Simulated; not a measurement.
A calculation on skutterudite CoSb3 returned lattice constant a 8.915 Å, formation enthalpy -0.246 eV/atom.

For reference: lattice constant a 9.037 Å (measured, room temperature, not corrected to a static lattice; as tabulated in Alexeev et al. (2016), arXiv:1601.07731); formation enthalpy -0.17 eV/atom (measured, 298 K, not corrected to a static lattice; as tabulated in Zhang et al. (2018), doi:10.1038/s41524-018-0065-z).

Which level of theory produced these numbers?
A. PBEsol
B. PBE0
C. PBE
D. LDA

D, LDA

The others give: PBE 9.117 Å, -0.178 eV/atom; PBEsol 8.985 Å, -0.223 eV/atom; PBE0 9.001 Å (no formation enthalpy is given, as the PBE0 run of the reference hcp Co ended in a falsely stretched, far too soft cell).

Unless a cell is named, each level is at its own relaxed cell (LDA 22.14, PBE 23.68, PBE0 22.79, PBEsol 22.67 Å³/atom).

The crystal itself was run without spin with PBE, PBEsol, PBE0, LDA; a magnetic state was not tried in these runs.

Caveats: an element that serves as reference has a cell well above its measured volume (PBE). The program's density-functional and Hartree–Fock values are scalar-relativistic unless marked +SOC, with PAW data made under PBE.
